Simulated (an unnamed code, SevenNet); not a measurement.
## How well does each level of theory give the elastic constant C13 of wurtzite ZnO?

Reference value: 106 GPa (measured, temperature not stated, no zero-point or thermal correction; as tabulated in Oses et al. (2018), arXiv:1811.08464).

Q: Put these levels in order of the elastic constant C13 that they give for wurtzite ZnO, smallest first: LDA (unnamed code), PBEsol (unnamed code), SevenNet-0.

A: SevenNet-0 (98.6 GPa), PBEsol (110 GPa), LDA (124 GPa)

Unless a cell is named, each level is at its own relaxed cell (SevenNet-0 12.41, LDA 11.33, PBEsol 11.78 Å³/atom).

Differences against the reference: SevenNet-0 -7.0 %, LDA +17.0 %, PBEsol +3.8 %.

The reference isn't brought to a static lattice, while the calculations are for one, so the differences are not the levels' errors alone.  Each level is taken at its own relaxed cell. The unnamed code's density-functional and Hartree–Fock values are scalar-relativistic unless marked +SOC, with PAW data made under PBE.

Machine-learned potentials (SevenNet-0) are trained on DFT data: a solid inside that data is no test of them.

Differences are worked out from the printed values.
